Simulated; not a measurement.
Results of r²SCAN+rVV10 (plane waves, PAW) for CsCl-type TlBr.

Run with plane-wave cutoff 560 eV, 8×8×8 k mesh, Fermi–Dirac smearing 0.01 eV, scalar-relativistic PAW data made under PBE.

The volume scan:

```
V (Å³/atom)  E − E_lowest (meV/atom)  P (GPa)
-----------  -----------------------  -------
28.891                         10.98    2.033
29.506                          4.67    1.272
30.120                          1.12    0.596
30.735                          0.00   -0.002
31.350                          1.05   -0.533
31.965                          4.01   -1.002
32.579                          8.67   -1.418
```

Question: Estimate the bulk modulus from the pressures at 30.120 and 31.350 Å³/atom, and compare it with a fit to all energies.

Answer: B = −V dP/dV. Between V = 30.120 and 31.350 Å³/atom, dP/dV = (-0.533 − (0.596))/(31.350 − 30.120) = -0.918 GPa per Å³/atom; at the midpoint 30.735 Å³/atom this gives B ≈ 28.2 GPa. The third-order Birch–Murnaghan fit gives V0 = 30.733 Å³/atom, B0 = 28.2 GPa, B′ = 5.0, which lies within 1 % of that estimate.

Measured, for comparison: equilibrium volume per atom 31.62 Å³/atom (temperature not stated, no zero-point or thermal correction; as tabulated in Du and Singh (2010), arXiv:1001.5458). Computed (rounded) less measured: equilibrium volume per atom -2.8 %.

Spin–orbit coupling is not included; it can shift volumes and moduli of such heavy elements.

Static lattice: no zero-point or thermal effects.
